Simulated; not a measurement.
According to r²SCAN in a plane-wave PAW code, SiOs in the cubic phase (P2_13; Si on 4a, Os on 4a) relaxes to a = 4.758 Å. Its formation energy from the elements is -0.38 eV/atom, with no fitted shifts.

It is gapped at this level: 0.61 eV (indirect). The screened hybrid HSE06 puts the gap at 1.14 eV. Gap from r²SCAN with spin–orbit coupling: 0.29 eV. Electrons at the band edge weigh 0.80, 4.1, 7.8 mₑ (principal values). The hole mass is 0.65, 1.2, 1.5 mₑ (principal values).

An equation-of-state fit gives a bulk modulus of 225 GPa.

Measured, for comparison: ΔH_f (eV/atom) -0.41 [room temperature; 298 K; as given in Amanda Wang, Ryan Kingsbury, Matthew McDermott et al., Scientific Reports (2021), doi:10.1038/s41598-021-94550-5] against -0.38. The calculation is for a static lattice.

The first step of the workflow began from a Materials Project structure, measured or hypothetical; the Crystallography Open Database files this formula in space group No. 198, but the cells were not matched. Its standing as an ambient phase is unchecked. The cell was relaxed with r²SCAN under the symmetry of its start; its stability against distortions is not shown here. No spin polarisation was allowed. The references are the lowest solids computed at this level, not always the standard phases. Scalar-relativistic: spin–orbit coupling is off unless named, which matters more the heavier the elements.

Potentials: the later of the program's two PAW sets.
